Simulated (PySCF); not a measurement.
# PBE0/6-31G run of PH3 (phosphine)

What is the vertical ionisation energy of PH3 (phosphine) at PBE0/6-31G? Input form: a Python script.

Program for the calculation: PySCF 2.14.0.

5 further runs of the same task are left out: 5 set aside as unsound or not needed.

**Measured values to compare with.**

From NIST CCCBDB, for the gas: dipole moment 0.58 D.

The runs below are set against these values where they give the same quantity.

### Step 1. The system as given

The species is PH3 (4 atoms), meant as a singlet with charge 0. SMILES: `P`. Geometry: relaxed at PBE0-D4/def2-TZVP.

Bond lengths: P1–H2 1.420 Å, P1–H3 1.420 Å, P1–H4 1.420 Å. Angles: H2–P1–H3 93.1°, H2–P1–H4 93.1°, H3–P1–H4 93.1°.

### Step 2. A single-point energy at PBE0/6-31G

Contents of mol.xyz:

```xyz
4

P      0.346000    -0.326500    -0.332800
H      0.630900    -0.034000     1.027000
H     -1.005500    -0.663000    -0.057200
H      0.028700     1.023500    -0.636900
```

Contents of job.py:

```python
from pyscf import gto, dft

system = gto.M(
    atom='mol.xyz',
    max_memory=1860,
    basis='6-31g',
    verbose=4,
)

ks = dft.RKS(system, xc='pbe0')
ks.conv_tol = 1e-10
ks.grids.level = 5
ks.kernel()
if not ks.converged:
    ks = ks.newton().run(ks.mo_coeff, ks.mo_occ)

e_tot = ks.e_tot
print('E(%s) = %.9f' % ('PBE0', e_tot))
```

Launch:

```bash
OMP_NUM_THREADS=1 python job.py
```

What it wrote:

```text
PySCF version 2.14.0

[INPUT] num. atoms = 4
[INPUT] num. electrons = 18
[INPUT] charge = 0
[INPUT] spin (= nelec alpha-beta = 2S) = 0
[INPUT] symmetry False subgroup None
[INPUT] Mole.unit = angstrom
[INPUT] Symbol           X                Y                Z      unit          X                Y                Z       unit  Magmom
[INPUT]  1 P      0.346000000000  -0.326500000000  -0.332800000000 AA    0.653845239100  -0.616995579670  -0.628900854255 Bohr   0.0
[INPUT]  2 H      0.630900000000  -0.034000000000   1.027000000000 AA    1.192228211988  -0.064250688235   1.940748729928 Bohr   0.0
[INPUT]  3 H     -1.005500000000  -0.663000000000  -0.057200000000 AA   -1.900119618250  -1.252888420587  -0.108092334325 Bohr   0.0
[INPUT]  4 H      0.028700000000   1.023500000000  -0.636900000000 AA    0.054235139775   1.934134688492  -1.203566568735 Bohr   0.0

nuclear repulsion = 17.5426218499292
number of shells = 13
number of NR pGTOs = 58
number of NR cGTOs = 19
basis = 6-31g
ecp = {}

******** <class 'pyscf.dft.rks.RKS'> ********
method = RKS
initial guess = minao
damping factor = 0
level_shift factor = 0
DIIS = <class 'pyscf.scf.diis.CDIIS'>
diis_start_cycle = 1
diis_space = 8
diis_damp = 0
SCF conv_tol = 1e-10
SCF conv_tol_grad = None
SCF max_cycles = 50
direct_scf = True
direct_scf_tol = 1e-13
XC library pyscf.dft.libxc version 7.0.0
    S. Lehtola, C. Steigemann, M. J.T. Oliveira, and M. A.L. Marques.,  SoftwareX 7, 1–5 (2018)
XC functionals = pbe0
radial grids:
    Treutler-Ahlrichs [JCP 102, 346 (1995); DOI:10.1063/1.469408] (M4) radial grids

becke partition: Becke, JCP 88, 2547 (1988); DOI:10.1063/1.454033
pruning grids: <function nwchem_prune>
grids dens level: 5
symmetrized grids: False
atomic radii adjust function: <function treutler_atomic_radii_adjust>
small_rho_cutoff = 0
Set gradient conv threshold to 1e-05
Initial guess from minao.
tot grids = 114208
init E= -342.796967858388
  HOMO = -0.299948996339748  LUMO = 0.0178264538154343  gap/eV = 8.64711
cycle= 1 E= -342.937455093998  delta_E= -0.14  |g|= 0.101  |ddm|= 1.52
  HOMO = -0.258544505585441  LUMO = 0.0561663779565386  gap/eV = 8.56372
cycle= 2 E= -342.940351487044  delta_E= -0.0029  |g|= 0.0831  |ddm|= 0.333
  HOMO = -0.280036206459435  LUMO = 0.0480205151369667  gap/eV = 8.92688
cycle= 3 E= -342.943140591704  delta_E= -0.00279  |g|= 0.00412  |ddm|= 0.127
  HOMO = -0.279277678989541  LUMO = 0.04934867192386  gap/eV = 8.94238
cycle= 4 E= -342.943146710924  delta_E= -6.12e-06  |g|= 0.000589  |ddm|= 0.0116
  HOMO = -0.279569177414132  LUMO = 0.0491493835732637  gap/eV = 8.94489
cycle= 5 E= -342.94314685393  delta_E= -1.43e-07  |g|= 1.85e-05  |ddm|= 0.00152
  HOMO = -0.279554796625911  LUMO = 0.0491606139467524  gap/eV = 8.94480
cycle= 6 E= -342.943146854181  delta_E= -2.51e-10  |g|= 1.26e-06  |ddm|= 9.11e-05
  HOMO = -0.279554931149493  LUMO = 0.04916031135155  gap/eV = 8.94480
cycle= 7 E= -342.943146854182  delta_E= -1.59e-12  |g|= 1.02e-07  |ddm|= 5.5e-06
  HOMO = -0.279554883869549  LUMO = 0.0491603412999096  gap/eV = 8.94480
Extra cycle  E= -342.943146854182  delta_E= 8.53e-13  |g|= 6.9e-08  |ddm|= 3.22e-07
converged SCF energy = -342.943146854182
E(PBE0) = -342.943146854
```

It took 2.7 s on 1 thread of Arm Neoverse N1, shared host; peak memory 0.18 GiB.

### Step 3. The doublet cation

Contents of start.xyz:

```xyz
4

P      0.346000    -0.326500    -0.332800
H      0.630900    -0.034000     1.027000
H     -1.005500    -0.663000    -0.057200
H      0.028700     1.023500    -0.636900
```

Contents of run.py:

```python
from pyscf import gto, dft

molecule = gto.Mole()
molecule.atom = 'start.xyz'
molecule.max_memory = 1860
molecule.spin = 1
molecule.basis = '6-31g'
molecule.charge = 1
molecule.verbose = 3
molecule.build()

myscf = dft.UKS(molecule, xc='pbe0')
myscf.grids.level = 5
myscf.conv_tol = 1e-10
myscf.kernel()
if not myscf.converged:
    myscf = myscf.newton().run(myscf.mo_coeff, myscf.mo_occ)

energy = myscf.e_tot
print('E(%s) = %.9f' % ('PBE0', energy))
```

Launch:

```bash
OMP_NUM_THREADS=1 python run.py
```

What it wrote:

```text
converged SCF energy = -342.560949731664  <S^2> = 0.75152291  2S+1 = 2.0015223
E(PBE0) = -342.560949732
```

Wall time 4.2 s (1 thread of Arm Neoverse N1, shared host); peak memory 0.19 GiB.

### Step 4. Summary of results

Level: PBE0/6-31G.

| quantity | value |
| --- | --- |
| singlet PH3: total energy | -342.94315 Eh |
| singlet PH3: dipole moment | 1.51 D |
| singlet PH3: HOMO energy | -7.61 eV |
| singlet PH3: LUMO energy | 1.34 eV |
| singlet PH3: HOMO–LUMO gap | 8.94 eV |
| doublet cation: total energy | -342.56095 Eh |
| doublet cation: HOMO energy (highest over α and β) | -17.69 eV |
| doublet cation: LUMO energy (lowest over α and β) | -13.05 eV |
| doublet cation: ⟨S²⟩ | 0.752 |
| vertical ionisation energy (to the doublet cation) | 10.400 eV |

Removing an electron at fixed nuclei costs 10.40 eV (240 kcal/mol). The negative HOMO energy of the first species, 7.61 eV, lies 2.79 eV below that difference. At PBE0/6-31G: Experiment gives 0.58 D for the dipole moment (NIST CCCBDB), so the computed value is 0.93 D (160 %) too high.
